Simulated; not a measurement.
## Zinc-blende BAs: properties by level of theory

Reference values: lattice constant a 4.777 Å (measured, room temperature, no zero-point or thermal correction; as tabulated in Lucero et al. (2012), arXiv:1111.4515); bulk modulus 142 GPa (measured, temperature not stated, not corrected to a static lattice; as tabulated in PMC11618452 (zinc blende boron arsenide), quoting Tian et al.); band gap 1.82 eV (measured, room temperature, not corrected to a static lattice, indirect, absorption edge, our sources range from 1.50 to 1.82; as tabulated in Kang et al. (2019), arXiv:1911.11281).

| level (code) | lattice constant a (Å) | bulk modulus B0 (GPa) | cohesive energy (eV/atom) | band gap (eV) |
|---|---|---|---|---|
| PBE | 4.809 | 131 | 4.64 | 1.18 |
| LC-ωPBE | 4.723 | 166 | 4.58 | 6.17 |
| r²SCANh | 4.774 | 145 | 4.60 | 1.84 |

Differences from the reference values (errors of the level alone only where the reference is corrected to a static lattice):

```csv
level,lattice constant a (%),bulk modulus (%)
PBE,+0.67,-7.7
LC-ωPBE,-1.13,+16.9
r²SCANh,-0.06,+2.1
```

Nearest: lattice constant a, not ranked (reference at room or unstated temperature); bulk modulus, not ranked (reference at room or unstated temperature).

Computed values are for a static lattice. Levels without +SOC have no spin–orbit coupling; where heavier elements are present it shifts gaps, mostly down, and can invert bands.  Band gaps are at the level's own relaxed cell, but PBE's is at the measured cell. Cutoffs and k meshes differ between the levels. The program's density-functional and Hartree–Fock values are scalar-relativistic unless marked +SOC, with PAW data made under PBE.

The program's density-functional and Hartree–Fock values are scalar-relativistic unless marked +SOC, with PAW data made under PBE.

Differences are worked out from the printed values.

Free atoms are spin-polarised, in the lowest state found; at levels without +SOC their spin–orbit coupling is left out.

Computed values are for the static lattice.

The program is a quantum-chemistry and plane-wave code.
